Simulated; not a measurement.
With HSE06 in a plane-wave PAW code, MgSe in the rock salt structure (Fm-3m) relaxes to a = 5.466 Å. Mg has 6 nearest neighbours from 2.73 Å (octahedral); Se has 6 nearest neighbours from 2.73 Å (octahedral).

The Kohn–Sham gap is 2.66 eV (indirect). The valence maximum lies at Γ and the conduction minimum at X (3 equivalent valleys). Gap from HSE06 with spin–orbit coupling: 2.51 eV (at the special points and the edges found without it).

An equation-of-state fit gives a bulk modulus of 66.2 GPa. Bader charges are Mg +1.68, Se -1.68 e.

Measured, for comparison: a (Å) 5.460 [room temperature; as given in M J Lucero, T M Henderson, G E Scuseria, Journal of Physics Condensed Matter (2012), arXiv:1111.4515] against 5.466. The calculation is for a static lattice.

The HSE06 relaxation kept the symmetry of its start. The hybrid was solved on a coarse mesh, the path and, where they were found, the r²SCAN edge points; its band edges are the extreme levels among these. Scalar-relativistic: spin–orbit coupling is off unless named, which matters more the heavier the elements.

Potentials: the later of the program's two PAW sets.
